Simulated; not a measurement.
**Born effective charge (magnitude) of some tetrahedrally bonded semiconductors and semimetals**

Method: r²SCAN (PAW). References are measured values at room or unstated temperature, uncorrected, so that the deviations hold thermal and zero-point effects besides the level's error.

Values in e.

| solid | reference | r²SCAN | deviation (%) |
|---|---|---|---|
| zinc-blende ZnSe | 2.03 (2.03–2.21) | 2.05 | +1.0 |
| zinc-blende GaP | 2.04 (2.04–2.16) | 2.15 | +5.4 |
| zinc-blende GaAs | 2.16 (2.07–2.18) | 2.15 | -0.5 |
| zinc-blende InP | 2.55 | 2.58 | +1.2 |
| zinc-blende ZnS | 2.15 | 1.99 | -7.4 |
| 3C-SiC | 2.70† | 2.72 | +0.7 |
| zinc-blende InAs | 2.53† | 2.62 | +3.6 |

Over these 7 solids the mean deviation is +0.6 %, the mean absolute deviation 2.8 % (median 1.2 %), and the worst case zinc-blende ZnS at -7.4 %; the value is too high in 5 of 7 cases.

Spin–orbit coupling is left out, also for the solids with elements from indium on (zinc-blende InP, zinc-blende InAs); its size isn't shown.

† marks references with one source in our tables, § those from which another value on file, of any temperature, differs by over 15 %.

Brackets give the range of our sources, which can hold other temperatures.

Differences are worked out from the printed values.

Each level is taken at its own relaxed cell. The program's density-functional and Hartree–Fock values are scalar-relativistic unless marked +SOC, with PAW data made under PBE.

The program's runs of these crystals have no spin polarisation.

Not in this set, of the tetrahedrally bonded semiconductors and semimetals with a reference value in our tables and a result at some level: 2 for sources at odds (zinc-blende CdTe, zinc-blende GaSb); 1 for no value at r²SCAN (not run, a failed fit, an unstable or unbound cell, or a value held back for tests). These can be a level's worst cases. At least 2 more with a reference value are held back for tests. Layered and molecular crystals are counted apart. The metals Ce to Yb are counted apart.

References as tabulated in Bennetto and Vanderbilt (1996), arXiv:mtrl-th/9601002; Wang et al. (1996), arXiv:mtrl-th/9510002.
